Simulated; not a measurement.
Grey tin (α-Sn) was calculated with LC-ωPBE (plane waves, PAW).

Run with plane-wave cutoff 460 eV, 8×8×8 k mesh, Fermi–Dirac smearing 0.01 eV, scalar-relativistic PAW data made under PBE.

Computed at the level's own relaxed cell.

**Question.** Predict the pressure derivative B′ of the bulk modulus, lattice parameter a and volume per atom.

**Answer.** 
* **pressure derivative B′ of the bulk modulus**: 4.5
* **lattice parameter a**: 6.392 Å
* **volume per atom**: 32.65 Å³/atom

Measured, for comparison: lattice constant a 6.477 Å, equilibrium volume per atom 33.97 Å³/atom (static lattice: zero-point anharmonic expansion removed; as tabulated in Mejia-Rodriguez and Trickey (2018), arXiv:1807.09216). Computed (rounded) less measured: lattice constant a -1.3 %, equilibrium volume per atom -3.9 %.

Spin–orbit coupling is not included.

Computed values are for the static lattice.

The result took very roughly 30 core-minutes.
